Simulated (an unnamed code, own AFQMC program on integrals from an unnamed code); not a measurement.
# CH3Si (doublet): quantum Monte Carlo beside coupled cluster at distance Si1–C2 = 1.890 Å, cc-pVDZ

Aim: compute CH3Si (doublet) with auxiliary-field quantum Monte Carlo on the same integrals as coupled cluster, and set the energies side by side.

Computed with the unnamed code, Gaussian basis, and an in-house AFQMC program on its integrals; all values are calculated. Level: cc-pVDZ, frozen cores.

Plan: PBE (unrestricted); r2SCAN (unrestricted); PBE0 (unrestricted); B3LYP (unrestricted); wB97M-V (unrestricted); B2PLYP (unrestricted); CCSD(T) on ROHF; Phaseless AFQMC, CISD trial on ROHF; Phaseless AFQMC, single-determinant trial on ROHF; Free-projection AFQMC, CISD trial on ROHF; CCSD(T) on UHF; Phaseless AFQMC, CISD trial on UHF; Phaseless AFQMC, single-determinant trial on UHF; Free-projection AFQMC, CISD trial on UHF.

2 further runs of the same task are left out: 1 for a known fault of the program, 1 that didn't finish.

## 1. The system

The geometry derives from a PBE0/def2-TZVP stationary point (not a proven minimum). One bond is set to the value named and the two fragments are kept rigid.

5 atoms, charge 0, spin multiplicity 2.

Atoms are counted from 1 here; the program's logs count them from 0.

Bond lengths: Si1–C2 1.890 Å, Si1–H3 1.488 Å, Si1–H4 1.488 Å, Si1–H5 1.492 Å. Angles: C2–Si1–H3 112.5°, C2–Si1–H4 112.5°, C2–Si1–H5 101.7°, H3–Si1–H4 109.7°, H3–Si1–H5 110.2°, H4–Si1–H5 110.2°.

## 2. PBE (unrestricted)

File in.yaml:

```yaml
crystal:
  periodic: [false, false, false]
  atoms:
    - {symbol: Si, position_ang: [-0.002716, 0.000000, 0.492711]}
    - {symbol: C, position_ang: [0.023717, -0.000001, -1.396758]}
    - {symbol: H, position_ang: [0.630455, -1.216386, 1.069825]}
    - {symbol: H, position_ang: [0.630650, 1.216284, 1.069826]}
    - {symbol: H, position_ang: [-1.468051, 0.000117, 0.775218]}
basis:
  gaussian: {orbitals: cc-pVDZ}
magnetization: {spin_polarized: true, initial_magnetization: 1}
hamiltonian: {xc: {name: PBE}}
output: {orbitals: {seedname: orbitals}}
```

Launch:

```
> dft run in.yaml --threads 1 --pin off --events-out ev --progress --plain --max-ram 1382MiB
```

Log:

```text
Functional definition: PBE
  name "PBE"
  cite "Perdew, Burke & Ernzerhof, Phys. Rev. Lett. 77, 3865 (1996) doi:10.1103/PhysRevLett.77.3865"
  parent pbe
  parameter kappa = 0.804
  parameter beta = 0.06672455060314922
  exchange = pbe_x(kappa = kappa, mu = beta*pi^2/3)
  correlation = pbe_c(beta = beta)
592 factors; their error is unknown
mean field evaluation 1: about -8950.5021 eV, gradient 1.0e1 eV
mean field evaluation 2: about -8950.8257 eV, gradient 8.8e0 eV
mean field evaluation 4: about -8951.3740 eV, gradient 5.3e-1 eV
mean field evaluation 8: about -8951.3637 eV, gradient 6.8e-2 eV
mean field evaluation 16: about -8951.4541 eV, gradient 1.9e-2 eV
mean field evaluation 32: about -8951.4473 eV, gradient 2.7e-1 eV
mean field evaluation 64: about -8951.2507 eV, gradient 4.0e-1 eV
mean field evaluation 96: about -8951.2538 eV, gradient 5.0e0 eV
mean field -8951.45410174 eV, -328.9598707256 hartree, gradient 8.7e-6 eV, S^2 1.179547; 9 other end points of the search recorded, 0 dependent functions left out
reference -8951.45412964 eV, -328.9598717507 hartree; 12, 11 occupied and 35, 36 virtual orbitals, 592 factors
Total energy: -8951.45412964 eV, -328.9598717507 hartree
```

Wall time 6 s (1 thread of Arm Neoverse V2, shared host).

From the report: ⟨S²⟩ of the determinant 1.180 (pure doublet: 0.75).

## 3. r2SCAN (unrestricted)

in.yaml: that of step 2 with these lines changed.

```diff
@@ -11,3 +11,2 @@
 magnetization: {spin_polarized: true, initial_magnetization: 1}
-hamiltonian: {xc: {name: PBE}}
-output: {orbitals: {seedname: orbitals}}
+hamiltonian: {xc: {name: r2SCAN}}
```

Launched as before.

Log, cut to the lines that bear on the results:

```text
Functional definition: r2SCAN
  name "r2SCAN"
  cite "Furness, Kaplan, Ning, Perdew & Sun, J. Phys. Chem. Lett. 11, 8208 (2020) doi:10.1021/acs.jpclett.0c02405"
  cite "Furness, Kaplan, Ning, Perdew & Sun, J. Phys. Chem. Lett. 11, 9248 (2020) doi:10.1021/acs.jpclett.0c03077"
  parent r2scan
[...]
592 factors; their error is unknown
[...]
mean field -8955.89801529 eV, -329.1231815362 hartree, gradient 2.4e-6 eV, S^2 1.345906; 6 other end points of the search recorded, 0 dependent functions left out
reference -8955.89802428 eV, -329.1231818667 hartree; 12, 11 occupied and 35, 36 virtual orbitals, 592 factors
Total energy: -8955.89802428 eV, -329.1231818667 hartree
```

It took 14 s on 1 thread of Arm Neoverse V2, shared host.

From the report: ⟨S²⟩ of the determinant 1.346 (pure doublet: 0.75). The determinant is far from a pure spin state, so its energy mixes those of several spin states (harmless only where they are near-degenerate, as at dissociation).

## 4. PBE0 (unrestricted)

in.yaml: that of step 3 with these lines changed.

```diff
@@ -11,2 +11,3 @@
 magnetization: {spin_polarized: true, initial_magnetization: 1}
-hamiltonian: {xc: {name: r2SCAN}}
+hamiltonian: {xc: {name: PBE0}}
+output: {orbitals: {seedname: orbitals}}
```

The command is unchanged.

Log, cut to the lines that bear on the results:

```text
Functional definition: PBE0
  name "PBE0"
  cite "Adamo & Barone, J. Chem. Phys. 110, 6158 (1999) doi:10.1063/1.478522"
  cite "Perdew, Burke & Ernzerhof, Phys. Rev. Lett. 77, 3865 (1996) doi:10.1103/PhysRevLett.77.3865"
  parent pbe
[...]
444 factors; integrals over basis functions are off by at most 1.1e-3 eV
[...]
mean field -8952.53286312 eV, -328.9995144750 hartree, gradient 6.0e-6 eV, S^2 1.236490; 2 other end points of the search recorded, 0 dependent functions left out
reference -8952.53288405 eV, -328.9995152442 hartree; 12, 11 occupied and 35, 36 virtual orbitals, 444 factors
Total energy: -8952.53288405 eV, -328.9995152442 hartree
```

Wall time 3.9 s (1 thread of Arm Neoverse V2, shared host).

From the report: ⟨S²⟩ of the determinant 1.236 (pure doublet: 0.75).

## 5. B3LYP (unrestricted)

in.yaml: that of step 4 with these lines changed.

```diff
@@ -11,3 +11,2 @@
 magnetization: {spin_polarized: true, initial_magnetization: 1}
-hamiltonian: {xc: {name: PBE0}}
-output: {orbitals: {seedname: orbitals}}
+hamiltonian: {xc: {name: B3LYP}}
```

The command is unchanged.

Log, cut to the lines that bear on the results:

```text
Functional definition: B3LYP
  name "B3LYP"
  cite "Stephens, Devlin, Chabalowski & Frisch, J. Phys. Chem. 98, 11623 (1994) doi:10.1021/j100096a001"
  cite "Becke, Phys. Rev. A 38, 3098 (1988) doi:10.1103/PhysRevA.38.3098"
  cite "Lee, Yang & Parr, Phys. Rev. B 37, 785 (1988) doi:10.1103/PhysRevB.37.785"
  cite "Vosko, Wilk & Nusair, Can. J. Phys. 58, 1200 (1980) doi:10.1139/p80-159"
[...]
444 factors; integrals over basis functions are off by at most 1.1e-3 eV
[...]
mean field -8957.97183623 eV, -329.1993930500 hartree, gradient 2.9e-6 eV, S^2 1.126905; 4 other end points of the search recorded, 0 dependent functions left out
reference -8957.97203528 eV, -329.1994003650 hartree; 12, 11 occupied and 35, 36 virtual orbitals, 444 factors
Total energy: -8957.97203528 eV, -329.1994003650 hartree
```

Wall time 4.2 s (1 thread of Arm Neoverse V2, shared host).

From the report: ⟨S²⟩ of the determinant 1.127 (pure doublet: 0.75).

## 6. wB97M-V (unrestricted)

in.yaml: that of step 5 with these lines changed.

```diff
@@ -11,2 +11,3 @@
 magnetization: {spin_polarized: true, initial_magnetization: 1}
-hamiltonian: {xc: {name: B3LYP}}
+hamiltonian: {xc: {name: wB97M-V}}
+output: {orbitals: {seedname: orbitals}}
```

The command is unchanged.

Log, cut to the lines that bear on the results:

```text
Functional definition: wB97M-V
  name "wB97M-V"
  cite "Mardirossian & Head-Gordon, J. Chem. Phys. 144, 214110 (2016) doi:10.1063/1.4952647"
  cite "Becke, J. Chem. Phys. 107, 8554 (1997) doi:10.1063/1.475007"
  cite "Vydrov & Van Voorhis, J. Chem. Phys. 133, 244103 (2010) doi:10.1063/1.3521275"
  # Of w^i u^j: cxij and so on, Table III.
[...]
  gx(w, u) = 1 - cx + cx01*u + cx10*w
  gss(w, u) = css00 + css04*u^4 + css10*w + css20*w^2 + css43*w^4*u^3
  gos(w, u) = cos00 + cos10*w + (cos20 + cos21*u)*w^2 + (cos60 + cos61*u)*w^6
[...]
      + integral(e_c_pw_mod_opposite_spin*gos(b97_w_opposite, b97_u_opposite)) + vv10(b, c)
444 factors; integrals over basis functions are off by at most 1.1e-3 eV
162 factors; integrals over basis functions are off by at most 9.9e-6 eV
[...]
mean field -8955.90913145 eV, -329.1235900476 hartree, gradient 5.3e-6 eV, S^2 0.754207; 3 other end points of the search recorded, 0 dependent functions left out
reference -8955.90916529 eV, -329.1235912910 hartree; 12, 11 occupied and 35, 36 virtual orbitals, 444 factors
Total energy: -8955.90916529 eV, -329.1235912910 hartree
```

It took 13 s on 1 thread of Arm Neoverse V2, shared host.

From the report: ⟨S²⟩ of the determinant 0.754 (pure doublet: 0.75).

## 7. B2PLYP (unrestricted)

in.yaml: that of step 6 with these lines changed.

```diff
@@ -11,3 +11,3 @@
 magnetization: {spin_polarized: true, initial_magnetization: 1}
-hamiltonian: {xc: {name: wB97M-V}}
-output: {orbitals: {seedname: orbitals}}
+hamiltonian: {xc: {name: B2PLYP}}
+correlation: {electrons: outside_noble_gas}
```

Same command.

Log, cut to the lines that bear on the results:

```text
Functional definition: B2PLYP
  name "B2PLYP"
  cite "Grimme, J. Chem. Phys. 124, 034108 (2006) doi:10.1063/1.2148954"
  cite "Becke, Phys. Rev. A 38, 3098 (1988) doi:10.1103/PhysRevA.38.3098"
  cite "Lee, Yang & Parr, Phys. Rev. B 37, 785 (1988) doi:10.1103/PhysRevB.37.785"
[...]
444 factors; integrals over basis functions are off by at most 1.1e-3 eV
[...]
mean field -8950.97043917 eV, -328.9420964539 hartree, gradient 1.7e-6 eV, S^2 1.248405; 3 other end points of the search recorded, 0 dependent functions left out
6 core orbitals not correlated: weight in the atoms' cores, before any rotation towards them, 1.000 or more for the frozen orbitals, at most 0.000 for the correlated occupied ones
reference -8950.97056625 eV, -328.9421011239 hartree; 6, 5 occupied and 35, 36 virtual orbitals, 444 factors
second order -5.72895865 eV of doubles, -0.00000000 eV of singles
Total energy: -8952.51738508 eV, -328.9989456676 hartree
```

It took 4.6 s on 1 thread of Arm Neoverse V2, shared host.

From the report: ⟨S²⟩ of the determinant 1.248 (pure doublet: 0.75).

## 8. CCSD(T) on ROHF

in.yaml: that of step 7 with these lines changed.

```diff
@@ -10,4 +10,3 @@
   gaussian: {orbitals: cc-pVDZ}
-magnetization: {spin_polarized: true, initial_magnetization: 1}
-hamiltonian: {xc: {name: B2PLYP}}
-correlation: {electrons: outside_noble_gas}
+magnetization: {spin_polarized: false, initial_magnetization: 1}
+correlation: {method: ccsd_t, electrons: outside_noble_gas, hamiltonian_folder: ham}
```

The command is unchanged.

Log, cut to the lines that bear on the results:

```text
Functional definition: HF
  name "HF"
  cite "Fock, Z. Phys. 61, 126 (1930) doi:10.1007/BF01340294"
  parent pbe
[...]
444 factors; integrals over basis functions are off by at most 1.1e-3 eV
[...]
mean field -8935.09500838 eV, -328.3586851332 hartree, gradient 2.1e-6 eV, S^2 0.750000; 8 other end points of the search recorded, 0 dependent functions left out
[...]
determinant -8935.09500838 eV, -328.3586851332 hartree, with singles and doubles -8941.28565825 eV, -328.5861873197 hartree
determinant -8934.99133621 eV, -328.3548752511 hartree, with singles and doubles -8941.17887152 eV, -328.5822629798 hartree
determinant -8933.16476432 eV, -328.2877499723 hartree, with singles and doubles -8939.32302018 eV, -328.5140617009 hartree
determinant -8932.94437130 eV, -328.2796506783 hartree, with singles and doubles -8939.09277110 eV, -328.5056002031 hartree
determinant -8935.09500838 eV, -328.3586851332 hartree, with singles and doubles -8941.28682847 eV, -328.5862303245 hartree
determinant -8934.99133621 eV, -328.3548752511 hartree, with singles and doubles -8941.18018223 eV, -328.5823111473 hartree
unrestricted determinant -8935.51850930 eV, -328.3742485049 hartree, S^2 1.3950
6 core orbitals not correlated: weight in the atoms' cores, before any rotation towards them, 1.000 or more for the frozen orbitals, at most 0.000 for the correlated occupied ones
reference -8935.09500838 eV, -328.3586851332 hartree; 6, 5 occupied and 35, 36 virtual orbitals, 444 factors
second order -4.82198088 eV of doubles, -0.06407991 eV of singles
cycle   1  -6.19181645 eV  change    3.6e-6 eV  update   3.2e-6
perturbative correction -0.15523741 eV, -0.0057048696 hartree
Total energy: -8941.44206224 eV, -328.5919350603 hartree
```

It took 5.5 s on 1 thread of Arm Neoverse V2, shared host.

From the report: correlation -6.3471 eV; T1 0.021; largest double amplitude 0.09.

This run also writes the integrals to the folder ham.

## 9. Phaseless AFQMC, CISD trial on ROHF

It reads the integrals that the CCSD(T) run on this determinant wrote.

Launch:

```
> afqmc ham --method phaseless --trial cisd --walkers 60 --populations 1 --least-time 40 --time-step 0.005 --steps-per-block 50 --equilibration-blocks 28 --max-blocks 300 --target-error 0.0004 --factor-cut 1e-05 --start spin_pure --seed 5824 --release-times 0.24,0.51,0.99,1.62,2.4 --release-step 0.03 --release-every 4 --taylor-order 6
```

Log:

```text
orbitals 41  electrons 6 5  factors 308 of 444
reference energy -328.35868513 Eh
CCSD correlation -0.22754478 Eh in 32 cycles, weight of the determinant in the CISD state 0.8690
energy of the start -328.586230 Eh
 block  time / (1/Eh)  mean weight  energy / Eh
     1     0.250  1.0006  -328.582690
     2     0.500  0.9997  -328.585053
     3     0.750  1.0021  -328.585239
     4     1.000  0.9987  -328.586342
     5     1.250  0.9983  -328.587808
     6     1.500  1.0001  -328.589897
     7     1.750  1.0011  -328.591273
     8     2.000  1.0004  -328.592485
     9     2.250  1.0018  -328.589622
    10     2.500  1.0016  -328.588366
    13     3.250  0.9965  -328.590015
    19     4.750  1.0000  -328.591068
    25     6.250  1.0013  -328.591972
    31     7.750  1.0021  -328.592119
    37     9.250  0.9998  -328.595181
    43    10.750  1.0014  -328.592066
    49    12.250  0.9989  -328.592660
    55    13.750  0.9997  -328.593403
    61    15.250  1.0002  -328.599185
    67    16.750  0.9998  -328.593099
    73    18.250  1.0026  -328.590746
    79    19.750  0.9985  -328.594254
    85    21.250  1.0001  -328.585019
    91    22.750  0.9988  -328.588757
    97    24.250  0.9976  -328.594546
   103    25.750  1.0003  -328.597053
   109    27.250  1.0008  -328.592031
   115    28.750  1.0000  -328.593388
   121    30.250  1.0016  -328.594564
   127    31.750  0.9999  -328.589695
   133    33.250  0.9991  -328.595576
   139    34.750  0.9976  -328.588715
   145    36.250  1.0003  -328.597244
   151    37.750  0.9976  -328.592422
   157    39.250  0.9997  -328.589767
   163    40.750  0.9997  -328.591227
   169    42.250  1.0032  -328.596082
   175    43.750  0.9989  -328.595382
   181    45.250  0.9991  -328.591939
   187    46.750  1.0001  -328.598571
   193    48.250  1.0005  -328.591353
   199    49.750  0.9967  -328.593223
   205    51.250  0.9998  -328.592017
   211    52.750  0.9992  -328.590619
   217    54.250  0.9984  -328.591100
   223    55.750  0.9992  -328.594138
   229    57.250  0.9988  -328.591716
   235    58.750  1.0006  -328.597641
   241    60.250  0.9998  -328.591294
   247    61.750  1.0011  -328.592158
   253    63.250  0.9999  -328.602020
blocks merged  error / Eh  count
     1  0.000229  230
     2  0.000283  115
     4  0.000350  57
     8  0.000387  28
    16  0.000416  14
released: time / (1/Eh)  energy / Eh  error  mean overlap
  0.24  -328.592254  0.000453  1.0099
  0.51  -328.593138  0.000411  1.0079
  0.99  -328.593257  0.000423  1.0074
  1.62  -328.594546  0.000526  0.9841
  2.40  -328.593344  0.000834  0.9929
energy -328.592946 +/- 0.000387 Eh
```

Hardware: 1 thread of Arm Neoverse V2, shared host.

Energy -8941.4696 ± 0.0105 eV. Caveats: constraint bias not in the error.

## 10. Phaseless AFQMC, single-determinant trial on ROHF

It reads the integrals that the CCSD(T) run on this determinant wrote.

Launch:

```
> afqmc ham --method phaseless --trial hf --walkers 120 --populations 1 --least-time 40 --time-step 0.005 --steps-per-block 20 --equilibration-blocks 112 --max-blocks 600 --target-error 0.0012000000000000001 --factor-cut 1e-05 --start spin_pure --seed 6231 --taylor-order 6
```

Log:

```text
orbitals 41  electrons 6 5  factors 308 of 444
reference energy -328.35868513 Eh
CCSD correlation -0.22754478 Eh in 32 cycles, weight of the determinant in the CISD state 0.8690
energy of the start -328.358686 Eh
 block  time / (1/Eh)  mean weight  energy / Eh
     1     0.100  0.9996  -328.399203
     2     0.200  0.9990  -328.428205
     3     0.300  0.9996  -328.458851
     4     0.400  1.0014  -328.476223
     5     0.500  1.0013  -328.494497
     6     0.600  1.0013  -328.512728
     7     0.700  0.9987  -328.522932
     8     0.800  0.9999  -328.536459
     9     0.900  0.9999  -328.546369
    10     1.000  1.0004  -328.549911
    18     1.800  1.0022  -328.579774
    35     3.500  0.9985  -328.593727
    52     5.200  1.0010  -328.583623
    69     6.900  0.9996  -328.593950
    86     8.600  1.0000  -328.569697
   103    10.300  1.0023  -328.574527
   120    12.000  1.0007  -328.578041
   137    13.700  0.9983  -328.577489
   154    15.400  0.9996  -328.588810
   171    17.100  1.0008  -328.586910
   188    18.800  0.9997  -328.568166
   205    20.500  1.0002  -328.610471
   222    22.200  1.0001  -328.595930
   239    23.900  1.0003  -328.586971
   256    25.600  1.0001  -328.616424
   273    27.300  1.0008  -328.581800
   290    29.000  1.0015  -328.607459
   307    30.700  1.0017  -328.583373
   324    32.400  1.0012  -328.580585
   341    34.100  0.9988  -328.580578
   358    35.800  1.0002  -328.572807
   375    37.500  0.9999  -328.578134
   392    39.200  1.0002  -328.580360
   409    40.900  1.0012  -328.596225
   426    42.600  1.0003  -328.587539
   443    44.300  0.9992  -328.589005
   460    46.000  1.0019  -328.575594
   477    47.700  1.0007  -328.590774
   494    49.400  0.9998  -328.586429
   511    51.100  1.0007  -328.584882
   528    52.800  0.9992  -328.597724
   545    54.500  0.9997  -328.561783
   562    56.200  1.0001  -328.606612
   579    57.900  1.0003  -328.574065
   596    59.600  0.9996  -328.589997
   613    61.300  1.0001  -328.589310
   630    63.000  1.0018  -328.591494
   647    64.700  0.9968  -328.598929
   664    66.400  1.0000  -328.569210
   681    68.100  1.0017  -328.583640
   698    69.800  0.9994  -328.598227
blocks merged  error / Eh  count
     1  0.000563  600
     2  0.000748  300
     4  0.000958  150
     8  0.001152  75
    16  0.001339  37
    32  0.001188  18
    64  0.001439  9
energy -328.589327 +/- 0.001339 Eh
```

Hardware: 1 thread of Arm Neoverse V2, shared host.

Energy -8941.3711 ± 0.0364 eV. Caveats: constraint bias not in the error.

## 11. Free-projection AFQMC, CISD trial on ROHF

It reads the integrals that the CCSD(T) run on this determinant wrote.

Launch:

```
> afqmc ham --method free --trial cisd --walkers 60 --time-step 0.03 --max-blocks 80 --target-error 0.0004 --factor-cut 1e-05 --seed 9378 --times 0,0.21,0.42,0.81,1.2,1.8,2.4,3 --taylor-order 8
```

Log:

```text
orbitals 41  electrons 6 5  factors 308 of 444
reference energy -328.35868513 Eh
CCSD correlation -0.22754478 Eh in 32 cycles, weight of the determinant in the CISD state 0.8690
repeat  energy at the last time / Eh  error
    10  -328.594180  0.001134
    20  -328.594491  0.000919
    30  -328.594306  0.000712
    40  -328.594093  0.000539
    50  -328.593990  0.000492
    60  -328.593963  0.000436
    70  -328.593751  0.000417
    80  -328.593547  0.000380
time / (1/Eh)  energy / Eh  error  mean overlap
  0.00  -328.586398  0.000114  1.1511
  0.21  -328.589200  0.000140  1.1501
  0.42  -328.590845  0.000176  1.1458
  0.81  -328.592047  0.000206  1.1593
  1.20  -328.592594  0.000241  1.1597
  1.80  -328.592764  0.000291  1.1896
  2.40  -328.593422  0.000313  1.1784
  3.00  -328.593547  0.000380  1.1882
energy -328.593547 +/- 0.000380 Eh
```

Energy -8941.4859 ± 0.0103 eV. Caveats: remainder of the start not in the error.

## 12. CCSD(T) on UHF

in.yaml: that of step 8 with these lines changed.

```diff
@@ -10,3 +10,3 @@
   gaussian: {orbitals: cc-pVDZ}
-magnetization: {spin_polarized: false, initial_magnetization: 1}
+magnetization: {spin_polarized: true, initial_magnetization: 1}
 correlation: {method: ccsd_t, electrons: outside_noble_gas, hamiltonian_folder: ham}
```

Launch:

```
> dft run in.yaml --threads 1 --pin off --events-out ev --progress --plain --max-ram 1382MiB
```

Log, cut to the lines that bear on the results:

```text
Functional definition: HF
  name "HF"
  cite "Fock, Z. Phys. 61, 126 (1930) doi:10.1007/BF01340294"
  parent pbe
[...]
444 factors; integrals over basis functions are off by at most 1.1e-3 eV
[...]
mean field -8935.51850930 eV, -328.3742485049 hartree, gradient 1.6e-6 eV, S^2 1.395010; 16 other end points of the search recorded, 0 dependent functions left out
determinant -8935.51850930 eV, -328.3742485049 hartree, with singles and doubles -8941.27878083 eV, -328.5859345789 hartree
determinant -8935.51267148 eV, -328.3740339687 hartree, with singles and doubles -8941.27600332 eV, -328.5858325075 hartree
determinant -8935.09083280 eV, -328.3585316833 hartree, with singles and doubles -8941.18099479 eV, -328.5823410083 hartree
determinant -8934.71406194 eV, -328.3446856094 hartree, with singles and doubles -8940.67911175 eV, -328.5638971470 hartree
[...]
determinant -8935.09083280 eV, -328.3585316833 hartree, with singles and doubles -8941.18229530 eV, -328.5823888014 hartree
determinant -8935.19170995 eV, -328.3622388503 hartree, with singles and doubles -8941.28768835 eV, -328.5862619244 hartree
determinant -8935.19170995 eV, -328.3622388503 hartree, with singles and doubles -8941.29069909 eV, -328.5863725671 hartree
6 core orbitals not correlated: weight in the atoms' cores, before any rotation towards them, 1.000 or more for the frozen orbitals, at most 0.000 for the correlated occupied ones
reference -8935.51850930 eV, -328.3742485049 hartree; 6, 5 occupied and 35, 36 virtual orbitals, 444 factors
second order -4.45953640 eV of doubles, -0.00000000 eV of singles
cycle   1  -5.77811308 eV  change   -5.6e-6 eV  update   4.6e-6
[...]
cycle   3  -5.77812235 eV  change   -2.4e-6 eV  update   2.1e-6
perturbative correction -0.16081452 eV, -0.0059098247 hartree
Total energy: -8941.45744618 eV, -328.5925004095 hartree
```

It took 12 s on 1 thread of Arm Neoverse V2, shared host.

From the report: ⟨S²⟩ of the determinant 1.395 (pure doublet: 0.75); correlation -5.9389 eV; T1 0.042; largest double amplitude 0.10. The determinant is far from a pure spin state, so its energy mixes those of several spin states (harmless only where they are near-degenerate, as at dissociation).

This run also writes the integrals to the folder ham.

(Continued in part 2 of 2.)
